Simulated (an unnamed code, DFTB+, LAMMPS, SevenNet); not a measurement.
# Ladder of methods for the elastic constant C11 of α-quartz (SiO2)

Reference value: 86.8 GPa (measured, 298 K, no zero-point or thermal correction, C14's sign depends on the axes; as tabulated in Xie et al. (2023), arXiv:2212.00284).

What do ionic model catlow1992, Vashishta SiO.1994.vashishta, Vashishta SiO.1997.vashishta, DFTB cp2k-nonscc-sid, SevenNet-l3i5, PBEsol give, and how far is each from the reference?


```json
[
 {"level (code)": "ionic model catlow1992 (shell model, LAMMPS)", "value (GPa)": "94.4", "cell (Å³/atom)": "12.02", "difference (%)": "+8.8"},
 {"level (code)": "Vashishta SiO.1994.vashishta (LAMMPS)", "value (GPa)": "215", "cell (Å³/atom)": "13.15", "difference (%)": "+148"},
 {"level (code)": "Vashishta SiO.1997.vashishta (LAMMPS)", "value (GPa)": "68.8", "cell (Å³/atom)": "12.58", "difference (%)": "-21"},
 {"level (code)": "DFTB cp2k-nonscc-sid (DFTB+)", "value (GPa)": "74.2", "cell (Å³/atom)": "12.29", "difference (%)": "-14.5"},
 {"level (code)": "SevenNet-l3i5 (SevenNet)", "value (GPa)": "80.9", "cell (Å³/atom)": "13.42", "difference (%)": "-6.8"},
 {"level (code)": "PBEsol (unnamed code)", "value (GPa)": "75.5", "cell (Å³/atom)": "12.84", "difference (%)": "-13.0"}
]
```

Leaving aside ionic model catlow1992, Vashishta SiO.1994.vashishta, Vashishta SiO.1997.vashishta, which can be fitted to such values or carry a doubt: The reference is not for a static lattice or low temperature, so close values are not ranked against it.

The reference has no zero-point or thermal correction, while the calculations are for a static lattice, so the differences are not the levels' errors alone. A static lattice is as a rule stiffer than a warm one, by over a tenth in soft solids.  DFTB cp2k-nonscc-sid: this tight-binding set is not self-consistent in the charges. Each level is taken at its own relaxed cell. The unnamed code's density-functional and Hartree–Fock values are scalar-relativistic unless marked +SOC, with PAW data made under PBE.

Empirical potentials (Vashishta SiO.1994.vashishta, Vashishta SiO.1997.vashishta, ionic model catlow1992) are fitted to chosen data, which need not cover the solid at hand: agreement can be built in, and what lay outside the fit can be far off. Machine-learned potentials (SevenNet-l3i5) are trained on DFT data, which may include these solids.

Differences are worked out from the printed values.

The unnamed code is an electronic-structure program.
